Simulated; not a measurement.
In DFT-LDA with PAW potentials, YSi2 in the hexagonal phase (P6/mmm; Y on 1a, Si on 2d) relaxes to a = 4.027 Å, c = 3.876 Å. Its formation energy from the elements is -0.63 eV/atom, with no fitted shifts.

Electronic character: metallic (no gap).

The bulk modulus is 94.5 GPa. The relaxed-ion elastic constants in GPa are C11 = 124, C12 = 128, C13 = 57.8, C33 = 143, C44 = 58.8. The highest mode at Γ lies at 432 cm⁻¹.

Measured, for comparison: ΔH_f (eV/atom) -0.64 [room temperature; 298 K; as given in Amanda Wang, Ryan Kingsbury, Matthew McDermott et al., Scientific Reports (2021), doi:10.1038/s41598-021-94550-5] against -0.63. The calculation is for a static lattice.

Its axis ratio c/a = 0.96 departs by over 6 % from that of the usual cell of this phase: another minimum, or an error of the functional. The LDA relaxation kept the symmetry of its start. At this level the phase is mechanically unstable. The run is not spin-polarised. As this level gives no gap, shear constants depend on the k-mesh and smearing (Fermi–Dirac, 0.1 eV here). As this level gives no gap, phonon frequencies hold no LO–TO term and depend on the k-mesh and smearing (Fermi–Dirac, 0.1 eV here). The references are the lowest solids computed at this level, not always the standard phases. Spin–orbit coupling is left out wherever it is not named.

Potentials: the later of the program's two PAW sets.
